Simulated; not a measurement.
# AlH4+ (triplet): the correlation ladder at distance Al1–H5 = 4.588 Å, cc-pVDZ, part 2 of 2

Gaussian basis; cc-pVDZ, core rule «outside noble gas», up to 5 orbitals frozen.

### 8 CCSDT(Q) on UHF

File in.yaml:

```yaml
crystal:
  periodic: [false, false, false]
  atoms:
    - {symbol: Al, position_ang: [-0.036209, 0.080371, 0.035551]}
    - {symbol: H, position_ang: [0.584972, 1.490800, 0.661467]}
    - {symbol: H, position_ang: [-0.661162, -1.327045, 0.664485]}
    - {symbol: H, position_ang: [-0.666103, 1.483892, -0.597148]}
    - {symbol: H, position_ang: [1.711564, -3.799106, -1.680459]}
basis:
  gaussian: {orbitals: cc-pVDZ}
total_charge: 1
magnetization: {spin_polarized: true, initial_magnetization: 2}
correlation: {method: ccsdt_q, electrons: outside_noble_gas}
```

The run is started by

```console
dft run in.yaml --threads 1 --pin off --events-out ev --progress --plain --max-ram 2393MiB
```

What it wrote:

```text
Functional definition: HF
  name "HF"
  cite "Fock, Z. Phys. 61, 126 (1930) doi:10.1007/BF01340294"
  parent pbe
  exchange = exact_x
  correlation = 0
682 factors; integrals over basis functions are off by at most 2.4e-7 eV
mean field evaluation 1: about -6632.3229 eV, gradient 7.1e0 eV
mean field evaluation 2: about -6632.3243 eV, gradient 7.1e0 eV
mean field evaluation 4: about -6633.0361 eV, gradient 6.5e-1 eV
mean field evaluation 8: about -6633.0520 eV, gradient 4.4e-3 eV
mean field evaluation 16: about -6633.0491 eV, gradient 1.6e-1 eV
mean field evaluation 32: about -6629.6176 eV, gradient 2.4e-2 eV
mean field -6633.05200693 eV, -243.7601652105 hartree, gradient 3.3e-6 eV, S^2 2.039566; 1 other end points of the search recorded, 0 dependent functions left out
determinant -6633.05200693 eV, -243.7601652105 hartree, with singles and doubles -6635.26187403 eV, -243.8413763284 hartree
determinant -6629.61864050 eV, -243.6339913214 hartree, with singles and doubles -6632.08266423 eV, -243.7245425233 hartree
5 core orbitals not correlated: weight in the atoms' cores, before any rotation towards them, 1.000 or more for the frozen orbitals, at most 0.000 for the correlated occupied ones
reference -6633.05200693 eV, -243.7601652105 hartree; 4, 2 occupied and 29, 31 virtual orbitals, 682 factors
second order -1.56797275 eV of doubles, -0.00000000 eV of singles
cycle   1  -1.95550559 eV  change   -3.9e-1 eV  update   5.8e-2
cycle   2  -2.19697790 eV  change   -2.4e-1 eV  update   3.0e-2
cycle   3  -2.22516892 eV  change   -2.8e-2 eV  update   1.2e-2
cycle   4  -2.23388313 eV  change   -8.7e-3 eV  update   5.3e-3
cycle   5  -2.23491813 eV  change   -1.0e-3 eV  update   2.8e-3
cycle   6  -2.23544474 eV  change   -5.3e-4 eV  update   1.4e-3
cycle   7  -2.23646228 eV  change   -1.0e-3 eV  update   7.0e-4
cycle   8  -2.23648663 eV  change   -2.4e-5 eV  update   3.3e-4
cycle   9  -2.23631657 eV  change    1.7e-4 eV  update   1.5e-4
cycle  10  -2.23640997 eV  change   -9.3e-5 eV  update   7.3e-5
cycle  11  -2.23642228 eV  change   -1.2e-5 eV  update   3.4e-5
cycle  12  -2.23641876 eV  change    3.5e-6 eV  update   1.6e-5
cycle  13  -2.23640369 eV  change    1.5e-5 eV  update   5.5e-6
cycle  14  -2.23640346 eV  change    2.4e-7 eV  update   2.0e-6
cycle  15  -2.23640436 eV  change   -9.1e-7 eV  update   9.6e-7
cycle  16  -2.23640484 eV  change   -4.7e-7 eV  update   4.2e-7
perturbative correction -0.00076978 eV, -0.0000282889 hartree
Total energy: -6635.28918154 eV, -243.8423798612 hartree
```

Wall time 6 s (1 thread of Arm Neoverse V1, shared host).

From the report: ⟨S²⟩ of the determinant 2.040 (pure triplet: 2.00); correlation -2.2372 eV; T1 0.021; largest double amplitude 0.06.

### 9 CASSCF and MRCISD+Q, 4 electrons in 4 orbitals

Edit in.yaml of step 8 so:

```diff
@@ -11,3 +11,3 @@
 total_charge: 1
-magnetization: {spin_polarized: true, initial_magnetization: 2}
-correlation: {method: ccsdt_q, electrons: outside_noble_gas}
+magnetization: {spin_polarized: false, initial_magnetization: 2}
+correlation: {method: fic_mrcisd_q, electrons: outside_noble_gas, active_space: {window: {electrons: 4, orbitals: 4}}}
```

Launched as before.

What it wrote:

```text
Functional definition: HF
  name "HF"
  cite "Fock, Z. Phys. 61, 126 (1930) doi:10.1007/BF01340294"
  parent pbe
  exchange = exact_x
  correlation = 0
352 factors; integrals over basis functions are off by at most 1.2e-3 eV
mean field evaluation 1: about -6632.1215 eV, gradient 8.4e0 eV
mean field evaluation 2: about -6632.1227 eV, gradient 8.4e0 eV
mean field evaluation 4: about -6632.5317 eV, gradient 3.0e0 eV
mean field evaluation 8: about -6632.8368 eV, gradient 5.8e-4 eV
mean field evaluation 16: about -6630.7712 eV, gradient 9.9e0 eV
mean field -6632.83675453 eV, -243.7522548306 hartree, gradient 9.1e-7 eV, S^2 2.000000; 2 other end points of the search recorded, 0 dependent functions left out
reference -6632.83675453 eV, -243.7522548306 hartree; 9, 7 occupied and 29, 31 virtual orbitals, 352 factors
state -6633.34835167 eV, -243.7710556787 hartree
contracted CI cycle   1: correlation 0.00000000 eV, 0.0000000000 hartree, residual 9.47e0 eV
contracted CI cycle   2: correlation -1.76957732 eV, -0.0650307670 hartree, residual 1.97e0 eV
contracted CI cycle   3: correlation -1.85564959 eV, -0.0681938647 hartree, residual 5.88e-1 eV
contracted CI cycle   4: correlation -1.86472240 eV, -0.0685272842 hartree, residual 2.27e-1 eV
contracted CI cycle   5: correlation -1.86615585 eV, -0.0685799624 hartree, residual 9.26e-2 eV
contracted CI cycle   6: correlation -1.86640193 eV, -0.0685890058 hartree, residual 4.06e-2 eV
contracted CI cycle   7: correlation -1.86644029 eV, -0.0685904157 hartree, residual 1.39e-2 eV
contracted CI cycle   8: correlation -1.86644528 eV, -0.0685905991 hartree, residual 6.41e-3 eV
contracted CI cycle   9: correlation -1.86644630 eV, -0.0685906365 hartree, residual 2.42e-3 eV
contracted CI cycle  10: correlation -1.86644645 eV, -0.0685906419 hartree, residual 9.12e-4 eV
state -6633.34835167 eV, -243.7710556787 hartree; corrected -6635.31592908 eV, -243.8433628152 hartree
Total energy: -6635.31592908 eV, -243.8433628152 hartree
```

Wall time 0.63 s (1 thread of Arm Neoverse V1, shared host).

From the report: 18 determinants; active occupations 1.96, 1.00, 1.00, 0.04.

### 10 CASSCF and NEVPT2, 4 electrons in 4 orbitals

Edit in.yaml of step 9 so:

```diff
@@ -12,2 +12,2 @@
 magnetization: {spin_polarized: false, initial_magnetization: 2}
-correlation: {method: fic_mrcisd_q, electrons: outside_noble_gas, active_space: {window: {electrons: 4, orbitals: 4}}}
+correlation: {method: sc_nevpt2, electrons: outside_noble_gas, active_space: {window: {electrons: 4, orbitals: 4}}}
```

Same command.

What it wrote:

```text
Functional definition: HF
  name "HF"
  cite "Fock, Z. Phys. 61, 126 (1930) doi:10.1007/BF01340294"
  parent pbe
  exchange = exact_x
  correlation = 0
352 factors; integrals over basis functions are off by at most 1.2e-3 eV
mean field evaluation 1: about -6632.1215 eV, gradient 8.4e0 eV
mean field evaluation 2: about -6632.1227 eV, gradient 8.4e0 eV
mean field evaluation 4: about -6632.5317 eV, gradient 3.0e0 eV
mean field evaluation 8: about -6632.8368 eV, gradient 5.8e-4 eV
mean field evaluation 16: about -6630.7712 eV, gradient 9.9e0 eV
mean field -6632.83675453 eV, -243.7522548306 hartree, gradient 9.1e-7 eV, S^2 2.000000; 2 other end points of the search recorded, 0 dependent functions left out
reference -6632.83675453 eV, -243.7522548306 hartree; 9, 7 occupied and 29, 31 virtual orbitals, 352 factors
state -6633.34835167 eV, -243.7710556787 hartree
state -6633.34835167 eV, -243.7710556787 hartree; corrected -6634.74362921 eV, -243.8223311826 hartree
Total energy: -6634.74362921 eV, -243.8223311826 hartree
```

Run time: 0.36 s. Hardware: 1 thread of Arm Neoverse V1, shared host.

From the report: 18 determinants; active occupations 1.96, 1.00, 1.00, 0.04.

### 11 Full CI

Edit in.yaml of step 10 so:

```diff
@@ -12,2 +12,2 @@
 magnetization: {spin_polarized: false, initial_magnetization: 2}
-correlation: {method: sc_nevpt2, electrons: outside_noble_gas, active_space: {window: {electrons: 4, orbitals: 4}}}
+correlation: {method: fci, electrons: outside_noble_gas}
```

Launched as before.

What it wrote:

```text
Functional definition: HF
  name "HF"
  cite "Fock, Z. Phys. 61, 126 (1930) doi:10.1007/BF01340294"
  parent pbe
  exchange = exact_x
  correlation = 0
682 factors; integrals over basis functions are off by at most 2.4e-7 eV
mean field evaluation 1: about -6632.1213 eV, gradient 8.4e0 eV
mean field evaluation 2: about -6632.1227 eV, gradient 8.4e0 eV
mean field evaluation 4: about -6632.5318 eV, gradient 3.0e0 eV
mean field evaluation 8: about -6632.8368 eV, gradient 5.8e-4 eV
mean field evaluation 16: about -6630.7754 eV, gradient 9.9e0 eV
mean field -6632.83679036 eV, -243.7522561474 hartree, gradient 9.2e-7 eV, S^2 2.000000; 2 other end points of the search recorded, 0 dependent functions left out
5 core orbitals not correlated: weight in the atoms' cores, before any rotation towards them, 1.000 or more for the frozen orbitals, at most 0.000 for the correlated occupied ones
reference -6632.83679036 eV, -243.7522561474 hartree; 4, 2 occupied and 29, 31 virtual orbitals, 682 factors
state -6635.28934142 eV, -243.8423857365 hartree
Total energy: -6635.28934142 eV, -243.8423857365 hartree
```

Wall time 1.7 min (1 thread of Arm Neoverse V1, shared host); peak memory 1.4 GiB.

From the report: 14,883,000 determinants, symmetry A''.

### 12 Natural occupations

Natural occupations of the FCI state about the gap (report; correlated orbitals 1 to 10): 1.949, 1.926, 1.000, 0.996, 0.049, 0.018, 0.017, 0.010, 0.006, 0.006. The count of effectively unpaired electrons, Σ n²(2 − n)², is 2.04; a single determinant of this spin has 2.

### 13 The ladder

The yardstick is full CI for this spin, exact in this basis with these frozen cores. Rows without a time come out of other runs: HF, MP2 and CCSD of CCSD(T), CCSDT of CCSDT(Q), CASSCF and MRCISD of the multireference runs.

Differences are taken before rounding.

```csv
method,energy from the lowest RHF (kJ/mol),from FCI (kJ/mol),time
RHF,0.0,+236.6,
UHF,-20.8,+215.9,
RMP2,-172.7,+63.9,
UMP2,-172.0,+64.6,
CISD,-225.4,+11.3,0.63 s
RCCSD,-231.4,+5.3,
UCCSD,-231.8,+4.8,
RCCSD(T),-235.0,+1.6,0.69 s
UCCSD(T),-235.0,+1.6,0.66 s
BCCD(T),-235.0,+1.6,0.87 s
RCCSDT,-236.5,+0.1,
UCCSDT,-236.5,+0.1,
RCCSDT(Q),-236.6,0.0,6.5 s
UCCSDT(Q),-236.6,0.0,6 s
CASSCF pair,-49.4,+187.3,
NEVPT2 pair,-184.0,+52.7,0.36 s
MRCISD pair,-229.4,+7.2,
MRCISD+Q pair,-239.2,-2.6,0.63 s
FCI,-236.6,0,1.7 min
```

Among the levels timed on like hardware and quicker than the yardstick, those that no quicker one beats, quickest first: NEVPT2 pair (0.36 s, +52.7 kJ/mol); MRCISD+Q pair (0.63 s, -2.6 kJ/mol); UCCSD(T) (0.66 s, +1.6 kJ/mol); BCCD(T) (0.87 s, +1.6 kJ/mol); UCCSDT(Q) (6 s, 0.0 kJ/mol). Runs this short are mostly start-up, so their order is noise.

### 14 What came out

This closing draws on all 2 parts.

| quantity | value |
| --- | --- |
| FCI below the RHF energy | -2.4526 eV |
| RMP2 from FCI | +63.9 kJ/mol |
| UMP2 from FCI | +64.6 kJ/mol |
| RCCSD from FCI | +5.3 kJ/mol |
| RCCSD(T) from FCI | +1.6 kJ/mol |
| UCCSD(T) from FCI | +1.6 kJ/mol |
| RCCSDT(Q) from FCI | 0.0 kJ/mol |
| UCCSDT(Q) from FCI | 0.0 kJ/mol |
| NEVPT2 pair from FCI | +52.7 kJ/mol |
| MRCISD+Q pair from FCI | -2.6 kJ/mol |
| levels within 1 kcal/mol (43 meV) | RCCSD(T), UCCSD(T), BCCD(T), RCCSDT, UCCSDT, RCCSDT(Q), UCCSDT(Q), MRCISD+Q pair |
| T1 diagnostic | 0.026 |
| effectively unpaired electrons | 2.04 |

**Reading.** RCCSD(T) lands +1.6 kJ/mol from the yardstick (0.7 % of the correlation energy). MRCISD+Q pair falls below full CI: the +Q correction isn't variational, and the cores differ from full CI's. One determinant dominates. Of the multireference levels listed MRCISD+Q pair comes nearest in total energy (-2.6 kJ/mol), which doesn't show that its space is the better one. These misses are within one basis, not against nature; the frozen cores of restricted and unrestricted runs differ, which can shift their rows.
